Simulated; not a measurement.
With the unnamed program at the PBE+D3(BJ) level (PAW), WS2 in the hexagonal phase (P6_3/mmc; W on 2d, S on 4f) relaxes to a = 3.154 Å, c = 12.141 Å. W has 6 nearest neighbours from 2.41 Å (trigonal prismatic); S has 3 nearest neighbours from 2.41 Å (trigonal pyramidal). Against the elements it lies at -0.88 eV/atom, with no fitted shifts.

The Kohn–Sham gap is 0.88 eV (indirect). The valence maximum lies at Γ and the conduction minimum on the K–Γ line, 48 % of the way from K (6 equivalent valleys). The screened hybrid HSE06 puts the gap at 1.39 eV. Gap from PBE+D3(BJ) with spin–orbit coupling: 0.84 eV. Electrons at the band edge weigh 0.45, 0.51, 0.52 mₑ (principal values). The hole mass is 0.55, 0.55, 0.88 mₑ (principal values).

The bulk modulus is 488 kbar. The relaxed-ion elastic constants in GPa are C11 = 253, C12 = 53.0, C13 = 10.4, C33 = 65.2, C44 = 21.4. The elastic constants imply a Debye temperature near 316 K. Perturbation theory gives ε∞ = 14.1 (xx = yy), 6.63 (zz). Letting the ions move raises it to ε0 = 14.2 (xx = yy), 6.66 (zz). Born charges are W -0.54, S +0.27 e. The phonon dispersion is stable (no imaginary branch). Without the LO–TO term the highest mode at Γ lies at 438 cm⁻¹. Bader charges are W +1.36, S -0.68 e.

Measured, for comparison: gap (eV) 1.35 [bulk 2H; room temperature; as given in Carlos M. O. Bastos, Rafael Besse, Juarez L. F. Da Silva et al., Physical Review Materials (2019), arXiv:1903.08112] against 0.88 (0.84 with spin–orbit coupling); HSE06 1.39; a (Å) 3.153 [room temperature; 300 K; as given in arXiv:1605.07067] against 3.154; c (Å) 12.323 [room temperature; 300 K; as given in arXiv:1605.07067] against 12.141. The calculation is for a static lattice.

The cell was relaxed with PBE+D3(BJ) under the symmetry of its start. The run is not spin-polarised. The references are the lowest solids computed at this level, not always the standard phases. Scalar-relativistic: spin–orbit coupling is off unless named, which matters more the heavier the elements.

Potentials: the later of the program's two PAW sets.
